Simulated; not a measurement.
PbO2 (rutile): measured values beside static-lattice DFT from the program (plane waves, PAW), each functional on its own relaxed cell.

Basis and source of the measured values:
- a, c: room temperature; as given in Zenji Hiroi, Progress in Solid State Chemistry (2015), arXiv:1503.02262
- ΔH_f: room temperature; 298 K; as given in arXiv:1811.08952

| quantity | measured | HSE06 | LDA | PBE | PBEsol |
|---|---|---|---|---|---|
| a (Å) | 4.958 | 4.976 | 4.936 | 5.081 | 4.998 |
| c (Å) | 3.388 | 3.359 | 3.391 | 3.444 | 3.411 |
| ΔH_f (eV/atom) | -0.95 | – | -0.91 | -0.77 | -0.83 |

Where the basis is not the static lattice, differences also hold thermal and zero-point effects, which the calculations leave out.

All cells were relaxed under the symmetry of their starts (and spin orders); stability against distortions was not tested throughout. Spin–orbit coupling is left out wherever it is not named.

Potentials: the later of the program's two PAW sets.

The program is a plane-wave DFT code.

Formation energies count from the lowest solids of the elements computed at the same level, not from gases.
